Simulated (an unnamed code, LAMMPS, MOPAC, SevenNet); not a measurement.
# Ladder of methods for the lattice parameter c of wurtzite ZnO

Reference value: 5.204 Å (measured, 4 K, zero-point motion not removed; as tabulated in arXiv:1206.3780).

### Question
What do ionic model binks1994, AM1 semi-empirical Hartree-Fock (MOPAC), SevenNet-0, LDA, PBE, PBEsol, PBE-D3(BJ), r²SCAN, B3LYP (VWN-RPA form), HSE06, r²SCANh, Hartree–Fock give, and how far is each from the reference?

### Answer

```tsv
level (code)	value (Å)	difference (%)
ionic model binks1994 (shell model, LAMMPS)	5.138	-1.27
AM1 semi-empirical Hartree-Fock (MOPAC)	5.637	+8.32
SevenNet-0	5.300	+1.84
LDA (unnamed code)	5.152	-1.00
PBE (unnamed code)	5.293	+1.71
PBEsol (unnamed code)	5.214	+0.19
PBE-D3(BJ) (unnamed code)	5.256	+1.00
r²SCAN (unnamed code)	5.211	+0.13
B3LYP (VWN-RPA form) (unnamed code)	5.282	+1.50
HSE06 (unnamed code)	5.222	+0.35
r²SCANh (unnamed code)	5.195	-0.17
Hartree–Fock (unnamed code)	5.234	+0.58
```

Once the reference is moved by up to 0.50 % (a margin picked here for doubts on the reference and the settings, and for temperature and zero-point motion) and values within 0.17 % count as equal, the nearest can be r²SCAN (+0.13 %), r²SCANh (-0.17 %), PBEsol (+0.19 %), HSE06 (+0.35 %) or Hartree–Fock (+0.58 %). Of all the levels in the table, AM1 semi-empirical Hartree-Fock (MOPAC) (+8.32 %) misses by most. Within 4 %: ionic model binks1994, SevenNet-0, LDA, PBE, PBEsol, PBE-D3(BJ), r²SCAN, B3LYP (VWN-RPA form), HSE06, r²SCANh, Hartree–Fock.

The reference isn't brought to a static lattice, while the calculations are for one, so the differences are not the levels' errors alone.  AM1 semi-empirical Hartree-Fock (MOPAC): the method was fitted mainly to molecules. AM1 semi-empirical Hartree-Fock (MOPAC): the run uses a supercell at the zone centre in place of a k mesh. Cutoffs and k meshes differ between the levels. The unnamed code's density-functional and Hartree–Fock values are scalar-relativistic unless marked +SOC, with PAW data made under PBE.

Empirical potentials (ionic model binks1994) are fitted to chosen data: where that held the value shown, agreement is built in, and what lay outside the fit can be far off. Machine-learned potentials (SevenNet-0) are trained on DFT data: a solid inside that data is no test of them.

Differences are worked out from the printed values.

The unnamed code is a first-principles code.
